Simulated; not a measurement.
Property card for ZrSi2

ZrSi$_{2}$:
```
ZrSi2
1.0
    1.85302    -7.39939     0.00000
    1.85302     7.39939     0.00000
    0.00000     0.00000     3.67678
Zr Si
2 4
Direct
  0.89460   0.10540   0.25000
  0.10540   0.89460   0.75000
  0.44689   0.55311   0.75000
  0.55311   0.44689   0.25000
  0.25026   0.74974   0.25000
  0.74974   0.25026   0.75000
```

Space group Cmcm (No. 63); conventional cell a = 3.7060 Å, b = 14.7988 Å, c = 3.6768 Å, α = 90.00°, β = 90.00°, γ = 90.00°.

Method: the unnamed program at the PBE level (PAW). Geometry: relaxed at this level of theory. Other levels are named where they apply.

**Cell and energy**

```json
{
 "volume_per_atom": "16.80 Å³",
 "density": "4.85 g/cm³",
 "Formation energy from the elements (no fitted shifts)": "-666 meV/atom"
}
```

**Electronic structure**

```json
{
 "electronic_character": "metallic (no gap)",
 "Density of states at the Fermi level": "0.23 states/eV per atom (mean over ±0.08 eV)"
}
```

Measured values beside these (the calculation is for a static lattice, so differences also hold thermal and zero-point effects unless the basis says static lattice):

| quantity | measured | PBE | basis and source |
|---|---|---|---|
| ΔH_f (eV/atom) | -0.62 | -0.67 | room temperature; 298 K; as given in Amanda Wang, Ryan Kingsbury, Matthew McDermott et al., Scientific Reports (2021), doi:10.1038/s41598-021-94550-5 |

The PBE relaxation kept the symmetry of its start. No spin polarisation was allowed. The references are the lowest solids computed at this level, not always the standard phases. Scalar-relativistic: spin–orbit coupling is off unless named, which matters more the heavier the elements.

Potentials: the later of the program's two PAW sets.
